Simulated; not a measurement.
Task: CsBr (CsCl type, Pm-3m) is relaxed with DFT-r²SCAN with PAW potentials. What lattice parameters of the conventional cell result?

Result: a = 4.324 Å.

Task: Is it a metal or does it have a gap at this level?

Result: A gap of 5.19 eV.

Measured, for comparison: gap (eV) 7.30 [temperature not stated; as given in arXiv:cond-mat/9809176] against 5.19. The calculation is for a static lattice.

The r²SCAN relaxation kept the symmetry of its start. Spin–orbit coupling is left out wherever it is not named.

Potentials: the later of the program's two PAW sets.
